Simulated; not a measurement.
With plane-wave PAW HSE06, CsPbBr3 in the cubic perovskite structure (Pm-3m) relaxes to a = 5.971 Å. Cs has 12 nearest neighbours from 4.22 Å (cuboctahedral); Pb has 6 nearest neighbours from 2.99 Å (octahedral).

It is gapped at this level: 2.34 eV (direct). The valence maximum lies at R and the conduction minimum at R.

An equation-of-state fit gives a bulk modulus of 19.8 GPa. Bader charges are Cs +0.90, Pb +1.23, Br -0.71 e.

Measured, for comparison: a (Å) 5.874 [high temperature; as given in Roberto L. Moreira, Anderson Dias, Journal of Physics and Chemistry of Solids (2007), arXiv:cond-mat/0703451] against 5.971. The calculation is for a static lattice.

This is a known high-temperature phase of the composition, computed here at zero pressure and temperature. Symmetry was held in the HSE06 relaxation; whether a distortion lowers the energy is not shown. The hybrid was solved on a coarse mesh, the path and, where they were found, the r²SCAN edge points; its band edges are the extreme levels among these. Scalar-relativistic: spin–orbit coupling is off unless named, which matters more the heavier the elements.

Potentials: the later of the program's two PAW sets.
